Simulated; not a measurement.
# BSiN (singlet): correlated methods under varied settings

What do other methods and options give for BSiN (singlet) at this geometry, and how long do they take?

Computed with an electronic-structure code, Gaussian basis. Level: the settings change from run to run.

24 further runs of the same task are left out: 10 that didn't finish, 14 set aside as unsound or not needed.

## Step 1: The geometry

The geometry is a PBE0/def2-TZVP stationary point (not a proven minimum) of the parent state, kept for this charge and spin.

3 atoms, charge 0, spin multiplicity 1.

Atoms are counted from 1 here; the program's logs count them from 0.

Bond lengths: B1–Si2 1.862 Å, Si2–N3 1.606 Å. Angles: B1–Si2–N3 180.0°.

As a file:

```xyz
3
charge 0, multiplicity 1
B     0.00000    0.00000    1.77680
Si    0.00000    0.00000   -0.08550
N     0.00000    0.00000   -1.69130
```

## Step 2: MP2 on RHF/6-31++G**

Input file in.yaml:

```yaml
crystal:
  periodic: [false, false, false]
  atoms:
    - {symbol: B, position_ang: [0.000000, 0.000000, 1.776800]}
    - {symbol: Si, position_ang: [0.000000, 0.000000, -0.085500]}
    - {symbol: N, position_ang: [0.000000, 0.000000, -1.691300]}
basis:
  gaussian: {orbitals: "6-31++G**"}
magnetization: {spin_polarized: false}
correlation: {method: mp2, electrons: valence}
output: {forces: true}
```

Launch:

```sh
$ dft run in.yaml --threads 1 --pin off --events-out ev --progress --plain --max-ram 2393MiB
```

What it wrote:

```text
Functional definition: HF
  name "HF"
  cite "Fock, Z. Phys. 61, 126 (1930) doi:10.1007/BF01340294"
  parent pbe
  exchange = exact_x
  correlation = 0
529 factors; integrals over basis functions are off by at most 8.2e-4 eV
mean field evaluation 1: about -9996.0136 eV, gradient 5.9e1 eV
mean field evaluation 2: about -9996.0211 eV, gradient 5.9e1 eV
mean field evaluation 4: about -10006.0814 eV, gradient 9.3e0 eV
mean field evaluation 8: about -10006.7202 eV, gradient 3.4e-1 eV
mean field evaluation 16: about -10001.4985 eV, gradient 9.5e0 eV
mean field evaluation 32: about -10002.1608 eV, gradient 2.5e-6 eV
mean field evaluation 64: about -10006.7215 eV, gradient 5.7e-2 eV
mean field evaluation 96: about -10006.0986 eV, gradient 6.0e0 eV
mean field evaluation 128: about -10006.6950 eV, gradient 4.3e-1 eV
mean field -10006.72154656 eV, -367.7402340365 hartree, gradient 8.3e-6 eV, S^2 0.000000; 10 other end points of the search recorded, 0 dependent functions left out; unrestricted orbitals would lower it
unrestricted determinant -10008.62860676 eV, -367.8103172064 hartree, S^2 1.9336
7 core orbitals not correlated: weight in the atoms' cores, before any rotation towards them, 1.000 or more for the frozen orbitals, at most 0.000 for the correlated occupied ones
reference -10006.72154656 eV, -367.7402340365 hartree; 6, 6 occupied and 48, 48 virtual orbitals, 529 factors
second order -9.91334826 eV of doubles, -0.00000000 eV of singles
the calculation of the forces begins
Total energy: -10016.63489482 eV, -368.1045428657 hartree
Atom 0 at     0.000000     0.000000     1.776800 Å, force     0.000000     0.000000     4.247127 eV/Å
Atom 1 at     0.000000     0.000000    -0.085500 Å, force     0.000000    -0.000000    -1.709425 eV/Å
Atom 2 at     0.000000     0.000000    -1.691300 Å, force    -0.000000    -0.000000    -2.537702 eV/Å
Dipole moment:     0.000000     0.000000     0.223263 e Å
```

Wall time 1.9 s (1 thread of Arm Neoverse V2, shared host).

## Step 3: CCSD(T) on RHF/cc-pVDZ

in.yaml: that of step 2 with these lines changed.

```diff
@@ -7,5 +7,5 @@
 basis:
-  gaussian: {orbitals: "6-31++G**"}
+  gaussian: {orbitals: cc-pVDZ}
 magnetization: {spin_polarized: false}
-correlation: {method: mp2, electrons: valence}
-output: {forces: true}
+correlation: {method: ccsd_t, electrons: outside_noble_gas}
+accuracy: high
```

Same command.

What it wrote (excerpt; [...] marks lines left out):

```text
Functional definition: HF
  name "HF"
  cite "Fock, Z. Phys. 61, 126 (1930) doi:10.1007/BF01340294"
  parent pbe
[...]
913 factors; integrals over basis functions are off by at most 3.2e-9 eV
[...]
mean field -10007.21547142 eV, -367.7583854406 hartree, gradient 4.9e-8 eV, S^2 0.000000; 14 other end points of the search recorded, 0 dependent functions left out; unrestricted orbitals would lower it
[...]
determinant -10007.21547142 eV, -367.7583854406 hartree, with singles and doubles -10017.26979049 eV, -368.1278748512 hartree
determinant -10003.90633006 eV, -367.6367767383 hartree, with singles and doubles -10014.12235137 eV, -368.0122085969 hartree
determinant -10002.64379253 eV, -367.5903793399 hartree, with singles and doubles -10010.93440137 eV, -367.8950535954 hartree
determinant -9995.98876777 eV, -367.3458116910 hartree, with singles and doubles -10005.21823345 eV, -367.6849882989 hartree
[...]
unrestricted determinant -10009.15084513 eV, -367.8295091123 hartree, S^2 1.9274
7 core orbitals not correlated: weight in the atoms' cores, before any rotation towards them, 1.000 or more for the frozen orbitals, at most 0.000 for the correlated occupied ones
reference -10007.21547142 eV, -367.7583854406 hartree; 6, 6 occupied and 33, 33 virtual orbitals, 913 factors
second order -9.92521839 eV of doubles, -0.00000000 eV of singles
cycle   1  -10.05585922 eV  change   -1.5e-3 eV  update   4.0e-3
[...]
cycle  25  -10.05865718 eV  change   -1.5e-9 eV  update  8.0e-10
perturbative correction -0.80075238 eV, -0.0294271073 hartree
WARN: the results are in doubt because among natural orbitals full CI differs from the method by -0.114 eV
Total energy: -10018.07488099 eV, -368.1574613812 hartree
In doubt: among natural orbitals full CI differs from the method by -0.114 eV
```

Run time: 5.5 s. Hardware: 1 thread of Arm Neoverse V2, shared host.

From the report: correlation -10.8594 eV; T1 0.044; largest double amplitude 0.12. Mind the lines of doubt at the end of the log.

## Step 4: MP2 on RHF/aug-cc-pVDZ

in.yaml: that of step 3 with these lines changed.

```diff
@@ -7,5 +7,4 @@
 basis:
-  gaussian: {orbitals: cc-pVDZ}
+  gaussian: {orbitals: aug-cc-pVDZ}
 magnetization: {spin_polarized: false}
-correlation: {method: ccsd_t, electrons: outside_noble_gas}
-accuracy: high
+correlation: {method: mp2, electrons: valence}
```

The command is unchanged.

What it wrote (excerpt; [...] marks lines left out):

```text
Functional definition: HF
  name "HF"
  cite "Fock, Z. Phys. 61, 126 (1930) doi:10.1007/BF01340294"
  parent pbe
[...]
740 factors; integrals over basis functions are off by at most 9.4e-4 eV
[...]
mean field -10007.38328208 eV, -367.7645523686 hartree, gradient 7.2e-7 eV, S^2 0.000000; 8 other end points of the search recorded, 0 dependent functions left out; unrestricted orbitals would lower it
unrestricted determinant -10009.29706268 eV, -367.8348825084 hartree, S^2 1.9354
7 core orbitals not correlated: weight in the atoms' cores, before any rotation towards them, 1.000 or more for the frozen orbitals, at most 0.000 for the correlated occupied ones
reference -10007.38328208 eV, -367.7645523686 hartree; 6, 6 occupied and 60, 60 virtual orbitals, 740 factors
second order -10.21918567 eV of doubles, -0.00000000 eV of singles
Total energy: -10017.60246776 eV, -368.1401005152 hartree
```

Run time: 2.5 s. Hardware: 1 thread of Arm Neoverse V2, shared host.

## Step 5: BCCD(T) on RHF/cc-pVDZ

in.yaml: that of step 4 with these lines changed.

```diff
@@ -7,4 +7,5 @@
 basis:
-  gaussian: {orbitals: aug-cc-pVDZ}
+  gaussian: {orbitals: cc-pVDZ}
 magnetization: {spin_polarized: false}
-correlation: {method: mp2, electrons: valence}
+correlation: {method: bccd_t, electrons: outside_noble_gas}
+scf: {lower_state_search: off}
```

The command is unchanged.

What it wrote (excerpt; [...] marks lines left out):

```text
Functional definition: HF
  name "HF"
  cite "Fock, Z. Phys. 61, 126 (1930) doi:10.1007/BF01340294"
  parent pbe
[...]
454 factors; integrals over basis functions are off by at most 1.1e-3 eV
[...]
mean field -10007.21540352 eV, -367.7583829453 hartree, gradient 2.9e-6 eV, S^2 0.000000; 0 other end points of the search recorded, 0 dependent functions left out
7 core orbitals not correlated: weight in the atoms' cores, before any rotation towards them, 1.000 or more for the frozen orbitals, at most 0.000 for the correlated occupied ones
reference -10007.21540352 eV, -367.7583829453 hartree; 6, 6 occupied and 33, 33 virtual orbitals, 454 factors
second order -9.92521730 eV of doubles, -0.00000000 eV of singles
cycle   1  -8.55354169 eV  change     1.4e0 eV  update   2.6e-1
[...]
cycle  15  -9.94345298 eV  change   -1.0e-7 eV  update   7.7e-6
perturbative correction -0.93422376 eV, -0.0343320901 hartree
Total energy: -10018.09308027 eV, -368.1581301924 hartree
Checks for a lower state left out: stability, starts, cluster_reference, orbital_swaps, neighbouring_geometries, increment
```

Wall time 0.48 s (1 thread of Arm Neoverse V2, shared host).

From the report: correlation -10.8777 eV; largest double amplitude 0.12.

## Step 6: CASSCF(8,5)/cc-pVDZ

in.yaml: that of step 5 with these lines changed.

```diff
@@ -8,4 +8,3 @@
   gaussian: {orbitals: cc-pVDZ}
-magnetization: {spin_polarized: false}
-correlation: {method: bccd_t, electrons: outside_noble_gas}
-scf: {lower_state_search: off}
+correlation: {active_space: {window: {electrons: 8, orbitals: 5}}}
+output: {forces: true}
```

Launched as before.

What it wrote (excerpt; [...] marks lines left out):

```text
Functional definition: HF
  name "HF"
  cite "Fock, Z. Phys. 61, 126 (1930) doi:10.1007/BF01340294"
  parent pbe
[...]
454 factors; integrals over basis functions are off by at most 1.1e-3 eV
[...]
mean field -10007.21540352 eV, -367.7583829453 hartree, gradient 2.9e-6 eV, S^2 0.000000; 6 other end points of the search recorded, 0 dependent functions left out
reference -10007.21540352 eV, -367.7583829453 hartree; 13, 13 occupied and 33, 33 virtual orbitals, 454 factors
state -10008.55613775 eV, -367.8076540193 hartree
[...]
Total energy: -10008.55613775 eV, -367.8076540193 hartree
Atom 0 at     0.000000     0.000000     1.776800 Å, force     0.000000    -0.000146     4.465492 eV/Å
Atom 1 at     0.000000     0.000000    -0.085500 Å, force    -0.000000     0.000316    -5.609958 eV/Å
Atom 2 at     0.000000     0.000000    -1.691300 Å, force     0.000000    -0.000170     1.144466 eV/Å
Dipole moment:     0.000000    -0.000145     0.371287 e Å
```

It took 2.9 s on 1 thread of Arm Neoverse V2, shared host.

From the report: 25 determinants; active occupations 2.00, 2.00, 2.00, 1.75, 0.25.

## Step 7: NEVPT2(4,2)/cc-pVDZ

in.yaml: that of step 6 with these lines changed.

```diff
@@ -8,3 +8,4 @@
   gaussian: {orbitals: cc-pVDZ}
-correlation: {active_space: {window: {electrons: 8, orbitals: 5}}}
-output: {forces: true}
+hamiltonian: {pseudopotentials: {relativity: none}}
+correlation: {method: sc_nevpt2, electrons: outside_noble_gas, active_space: {window: {electrons: 4, orbitals: 2}}}
+scf: {lower_state_search: off}
```

Launched as before.

What it wrote (excerpt; [...] marks lines left out):

```text
Functional definition: HF
  name "HF"
  cite "Fock, Z. Phys. 61, 126 (1930) doi:10.1007/BF01340294"
  parent pbe
[...]
454 factors; integrals over basis functions are off by at most 1.1e-3 eV
[...]
mean field -10007.21540352 eV, -367.7583829453 hartree, gradient 2.9e-6 eV, S^2 0.000000; 0 other end points of the search recorded, 0 dependent functions left out
reference -10007.21540352 eV, -367.7583829453 hartree; 13, 13 occupied and 33, 33 virtual orbitals, 454 factors
state -10007.21540352 eV, -367.7583829453 hartree
state -10007.21540352 eV, -367.7583829453 hartree; corrected -10016.30035150 eV, -368.0922486253 hartree
WARN: 2 active orbitals are nearly empty or full. The corrections depend on them more than the energy does, and are more stable in an active space without them
Total energy: -10016.30035150 eV, -368.0922486253 hartree
Checks for a lower state left out: stability, starts, cluster_reference, orbital_swaps, neighbouring_geometries, increment
```

Run time: 0.36 s. Hardware: 1 thread of Arm Neoverse V2, shared host.

From the report: 1 determinant; active occupations 2.00, 2.00. The report marks this result as in doubt.

## Step 8: CASSCF(2,3)/cc-pVDZ

Input file in.yaml:

```yaml
crystal:
  periodic: [false, false, false]
  atoms:
    - {symbol: B, position_ang: [0.000000, 0.000000, 1.776800]}
    - {symbol: Si, position_ang: [0.000000, 0.000000, -0.085500]}
    - {symbol: N, position_ang: [0.000000, 0.000000, -1.691300]}
basis:
  gaussian: {orbitals: cc-pVDZ}
correlation: {active_space: {window: {electrons: 2, orbitals: 3}}}
scf: {lower_state_search: full}
```

Launched as before.

What it wrote:

```text
Functional definition: HF
  name "HF"
  cite "Fock, Z. Phys. 61, 126 (1930) doi:10.1007/BF01340294"
  parent pbe
  exchange = exact_x
  correlation = 0
454 factors; integrals over basis functions are off by at most 1.1e-3 eV
mean field evaluation 1: about -9997.2992 eV, gradient 5.5e1 eV
mean field evaluation 2: about -9997.3026 eV, gradient 5.5e1 eV
mean field evaluation 4: about -10006.7033 eV, gradient 8.6e0 eV
mean field evaluation 8: about -10007.2151 eV, gradient 2.4e-1 eV
mean field evaluation 16: about -10002.6355 eV, gradient 9.8e-1 eV
mean field evaluation 32: about -10004.8248 eV, gradient 1.0e1 eV
mean field evaluation 64: about -10006.7937 eV, gradient 3.8e0 eV
mean field evaluation 96: about -10007.2116 eV, gradient 2.7e-1 eV
mean field -10007.21540352 eV, -367.7583829453 hartree, gradient 2.9e-6 eV, S^2 0.000000; 6 other end points of the search recorded, 0 dependent functions left out
reference -10007.21540352 eV, -367.7583829453 hartree; 13, 13 occupied and 33, 33 virtual orbitals, 454 factors
state -10008.54951951 eV, -367.8074108035 hartree
Total energy: -10008.54951951 eV, -367.8074108035 hartree
```

Run time: 3.6 s. Hardware: 1 thread of Arm Neoverse V2, shared host.

From the report: 9 determinants; active occupations 1.74, 0.26, 0.00.

## Step 9: BCCD/cc-pVDZ

in.yaml: that of step 8 with these lines changed.

```diff
@@ -8,3 +8,4 @@
   gaussian: {orbitals: cc-pVDZ}
-correlation: {active_space: {window: {electrons: 2, orbitals: 3}}}
-scf: {lower_state_search: full}
+magnetization: {spin_polarized: false}
+hamiltonian: {xc: {name: PBE}}
+correlation: {method: bccd, electrons: outside_noble_gas}
```

The command is unchanged.

What it wrote (excerpt; [...] marks lines left out):

```text
Functional definition: PBE
  name "PBE"
  cite "Perdew, Burke & Ernzerhof, Phys. Rev. Lett. 77, 3865 (1996) doi:10.1103/PhysRevLett.77.3865"
  parent pbe
[...]
454 factors; integrals over basis functions are off by at most 1.1e-3 eV
[...]
mean field -10029.65429189 eV, -368.5829968832 hartree, gradient 5.8e-6 eV, S^2 0.000000; 4 other end points of the search recorded, 0 dependent functions left out; unrestricted orbitals would lower it
[...]
unrestricted determinant -10009.15077983 eV, -367.8295067126 hartree, S^2 1.9274
7 core orbitals not correlated: weight in the atoms' cores, before any rotation towards them, 1.000 or more for the frozen orbitals, at most 0.000 for the correlated occupied ones
reference -10006.02095635 eV, -367.7144878213 hartree; 6, 6 occupied and 33, 33 virtual orbitals, 454 factors
second order -11.96320764 eV of doubles, -0.82574157 eV of singles
cycle   1  -8.06561159 eV  change     4.6e0 eV  update   4.4e-1
[...]
cycle  15  -11.02546024 eV  change   -7.5e-6 eV  update   4.3e-6
WARN: the results are in doubt because among natural orbitals full CI differs from the method by -0.247 eV
Total energy: -10017.04641660 eV, -368.1196660120 hartree
In doubt: among natural orbitals full CI differs from the method by -0.247 eV
```

It took 2.6 s on 1 thread of Arm Neoverse V2, shared host.

From the report: correlation -11.0255 eV; largest double amplitude 0.12. Mind the lines of doubt at the end of the log.

## Step 10: NEVPT2(2,2)/def2-SVP

Input file in.yaml:

```yaml
crystal:
  periodic: [false, false, false]
  atoms:
    - {symbol: B, position_ang: [0.000000, 0.000000, 1.776800]}
    - {symbol: Si, position_ang: [0.000000, 0.000000, -0.085500]}
    - {symbol: N, position_ang: [0.000000, 0.000000, -1.691300]}
basis:
  gaussian: {orbitals: def2-SVP}
correlation: {method: sc_nevpt2, electrons: outside_noble_gas, active_space: {window: {electrons: 2, orbitals: 2}, states: [{multiplicity: 1, weights: [1, 1]}, {multiplicity: 3, weights: [1]}]}}
output: {forces: true}
```

The command is unchanged.

What it wrote (excerpt; [...] marks lines left out):

```text
Functional definition: HF
  name "HF"
  cite "Fock, Z. Phys. 61, 126 (1930) doi:10.1007/BF01340294"
  parent pbe
[...]
760 factors; integrals over basis functions are off by at most 1.5e-7 eV
[...]
mean field -10002.53527190 eV, -367.5863912803 hartree, gradient 2.8e-6 eV, S^2 0.000000; 11 other end points of the search recorded, 0 dependent functions left out; unrestricted orbitals would lower it
reference -10002.53527190 eV, -367.5863912803 hartree; 13, 13 occupied and 33, 33 virtual orbitals, 760 factors
state -10002.56740708 eV, -367.5875722264 hartree
state -10001.35597521 eV, -367.5430529264 hartree
state -10002.56740708 eV, -367.5875722264 hartree; corrected -10011.88799454 eV, -367.9300974980 hartree
state -10001.35597521 eV, -367.5430529264 hartree; corrected -10010.58926660 eV, -367.8823701264 hartree
state -10003.22868591 eV, -367.6118737752 hartree
[...]
state -10001.57750163 eV, -367.5511938720 hartree; corrected -10009.51370065 eV, -367.8428438068 hartree
state -10001.92652626 eV, -367.5640202907 hartree
state -10001.92652626 eV, -367.5640202907 hartree; corrected -10009.83515808 eV, -367.8546571494 hartree
state -10002.56740708 eV, -367.5875722264 hartree; corrected -10011.88799454 eV, -367.9300974980 hartree
state -10001.35597521 eV, -367.5430529264 hartree; corrected -10010.58926660 eV, -367.8823701264 hartree
state -10003.22868591 eV, -367.6118737752 hartree; corrected -10012.09807357 eV, -367.9378177598 hartree
[...]
Total energy: -10011.52511157 eV, -367.9167617947 hartree
Atom 0 at     0.000000     0.000000     1.776800 Å, force    -0.000000     0.000000     3.536438 eV/Å
Atom 1 at     0.000000     0.000000    -0.085500 Å, force    -0.000000    -0.000000    -5.522515 eV/Å
Atom 2 at     0.000000     0.000000    -1.691300 Å, force     0.000000     0.000000     1.986077 eV/Å
Dipole moment:    -0.000000     0.000000     0.905385 e Å
```

Run time: 3.6 s. Hardware: 1 thread of Arm Neoverse V2, shared host.

From the report: 2 determinants; active occupations (of the averaged states) 1.29, 0.71.

## Step 11: The runs in one table

 † marks a result that the program doubts.

```tsv
level	correlated	functions	energy (eV)	time
MP2 on RHF/6-31++G**	valence	61	-10016.6349	1.9 s
CCSD(T) on RHF/cc-pVDZ †	outside noble gas	46	-10018.0749	5.5 s
MP2 on RHF/aug-cc-pVDZ	valence	73	-10017.6025	2.5 s
BCCD(T) on RHF/cc-pVDZ	outside noble gas	46	-10018.0931	0.48 s
CASSCF(8,5)/cc-pVDZ		46	-10008.5561	2.9 s
NEVPT2(4,2)/cc-pVDZ †	outside noble gas	46	-10016.3004	0.36 s
CASSCF(2,3)/cc-pVDZ		46	-10008.5495	3.6 s
BCCD/cc-pVDZ (on PBE orbitals) †	outside noble gas	46	-10017.0464	2.6 s
NEVPT2(2,2)/def2-SVP (mean of several states)	outside noble gas	46	-10011.5251	3.6 s
```

## Step 12: What came out

| quantity | value |
| --- | --- |
| runs | 9 |
| quickest | NEVPT2(4,2)/cc-pVDZ †, 0.36 s |
| slowest | CCSD(T) on RHF/cc-pVDZ †, 5.5 s |

Total energies in different bases, with other cores or another treatment of relativity can't be set against each other. CCSD(T) on RHF/cc-pVDZ † took 15 times as long as NEVPT2(4,2)/cc-pVDZ †; the jobs differ in more than the method.
